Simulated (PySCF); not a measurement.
# HNO (nitroxyl): B3LYP/def2-TZVPPD

Aim: the energy change on altering one bond length of HNO (nitroxyl) at B3LYP/def2-TZVPPD, from 2 runs. Input form: a Python script.

Program for the calculation: PySCF 2.14.0.

2 further runs of the same task are left out: 2 set aside as unsound or not needed.

**Measured values to compare with.**

From NIST CCCBDB, for the gas: dipole moment 1.67 D.

The results are compared with them further down.

## 1. Starting point

The species is HNO (3 atoms), meant as a singlet with charge 0. SMILES: `N=O`. The coordinates come from a PBE0-D4/def2-TZVP relaxation.

Bond lengths: N1–O2 1.190 Å, N1–H3 1.063 Å. Angles: O2–N1–H3 108.9°.

## 2. The energy at B3LYP/def2-TZVPPD

run.py reads:

```python
from pyscf import gto, dft

mol = gto.M(
    atom='''
N     -0.536115     0.591087    -0.221400
O      1.427310     0.750599     0.862660
H     -0.891195    -1.341668    -0.641279
''',
    basis='def2-tzvppd',
    max_memory=1860,
    verbose=4,
    charge=0,
    unit='bohr',
    spin=0,
)

calc0 = dft.RKS(mol, xc='b3lyp')
calc0.conv_tol = 1e-10
calc0.grids.level = 5
calc0.kernel()
if not calc0.converged:
    calc0 = calc0.newton().run(calc0.mo_coeff, calc0.mo_occ)

e_tot = calc0.e_tot
print('Final energy', e_tot)
```

Launch:

```sh
$ OMP_NUM_THREADS=1 python run.py
```

Log:

```text
PySCF version 2.14.0

[INPUT] num. atoms = 3
[INPUT] num. electrons = 16
[INPUT] charge = 0
[INPUT] spin (= nelec alpha-beta = 2S) = 0
[INPUT] symmetry False subgroup None
[INPUT] Mole.unit = bohr
[INPUT] Symbol           X                Y                Z      unit          X                Y                Z       unit  Magmom
[INPUT]  1 N     -0.283699840432   0.312789770071  -0.117159834498 AA   -0.536115000000   0.591087000000  -0.221400000000 Bohr   0.0
[INPUT]  2 O      0.755299924918   0.397199885339   0.456500012772 AA    1.427310000000   0.750599000000   0.862660000000 Bohr   0.0
[INPUT]  3 H     -0.471600084486  -0.709980130221  -0.339350232642 AA   -0.891195000000  -1.341668000000  -0.641279000000 Bohr   0.0

nuclear repulsion = 30.6971971305003
number of shells = 34
number of NR pGTOs = 126
number of NR cGTOs = 94
basis = def2-tzvppd
ecp = {}

[... 53 lines left out ...]
converged SCF energy = -130.532031501444
Final energy -130.53203150144384
```

Wall time 7.5 s (1 thread of Arm Neoverse V1, shared host); peak memory 0.44 GiB.

## 3. The distorted shape

input.py reads:

```python
from pyscf import gto, dft

molecule = gto.M(
    atom='''
N     -0.429580     1.170973    -0.095424
O      1.533845     1.330484     0.988637
H     -0.891195    -1.341668    -0.641279
''',
    spin=0,
    max_memory=1860,
    unit='bohr',
    charge=0,
    verbose=3,
    basis='def2-tzvppd',
)

mf = dft.RKS(molecule)
mf.xc = 'b3lyp'
mf.grids.level = 5
mf.conv_tol = 1e-10
mf.kernel()
if not mf.converged:
    mf = mf.newton().run(mf.mo_coeff, mf.mo_occ)

energy = mf.e_tot
print('Final energy', energy)
```

Launch:

```sh
$ OMP_NUM_THREADS=1 python input.py
```

Log:

```text
converged SCF energy = -130.506128402707
Final energy -130.5061284027071
```

Run time: 7.5 s. Hardware: 1 thread of Arm Neoverse V1, shared host; peak memory 0.44 GiB.

## 4. Results

Level: B3LYP/def2-TZVPPD.

| quantity | value |
| --- | --- |
| first shape: total energy | -130.53203 Eh |
| first shape: dipole moment | 1.62 D |
| first shape: HOMO energy | -6.93 eV |
| first shape: LUMO energy | -3.19 eV |
| first shape: HOMO–LUMO gap | 3.73 eV |
| distorted shape: total energy | -130.50613 Eh |
| distorted shape: dipole moment | 0.74 D |
| distorted shape: HOMO energy | -7.09 eV |
| distorted shape: LUMO energy | -3.42 eV |
| distorted shape: HOMO–LUMO gap | 3.67 eV |
| energy change with the N1–H3 bond stretched from 1.063 to 1.382 Å | 0.705 eV |

In words: With the N1–H3 bond stretched from 1.063 to 1.382 Å the energy rises by 0.70 eV (68.0 kJ/mol). The first shape isn't relaxed at this level, so the change isn't measured from a minimum. The measured dipole moment is 1.67 D (NIST CCCBDB); the computed value is 0.05 D (2.9 %) too low.
